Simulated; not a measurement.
With HSE06 (plane waves, PAW), ZnSiP2 in the chalcopyrite structure (I-42d) relaxes to a = 5.403 Å, c = 10.465 Å. Zn has 4 nearest neighbours from 2.38 Å (tetrahedral); Si has 4 nearest neighbours from 2.25 Å (tetrahedral); P has 4 nearest neighbours from 2.25 Å (tetrahedral).

It is gapped at this level: 2.00 eV (direct). The valence maximum lies at Γ and the conduction minimum at Γ.

The bulk modulus is 91.9 GPa. Bader charges are Zn +0.69, Si +2.13, P -1.41 e.

Measured, for comparison: gap (eV) 2.10 [single crystal, optical; temperature not stated; as given in Aaron D. Martinez, Emily L. Warren, Prashun Gorai et al., Energy & Environmental Science (2015), arXiv:1506.05371] against 2.00; a (Å) 5.399 [room temperature; 293 K; as given in Aaron D. Martinez, Emily L. Warren, Prashun Gorai et al., Energy & Environmental Science (2015), arXiv:1506.05371] against 5.403; c (Å) 10.450 [room temperature; 293 K; as given in Aaron D. Martinez, Emily L. Warren, Prashun Gorai et al., Energy & Environmental Science (2015), arXiv:1506.05371] against 10.465. The calculation is for a static lattice.

The HSE06 relaxation kept the symmetry of its start. The hybrid was solved on a coarse mesh, the path and, where they were found, the r²SCAN edge points; its band edges are the extreme levels among these.

Potentials: the later of the program's two PAW sets.
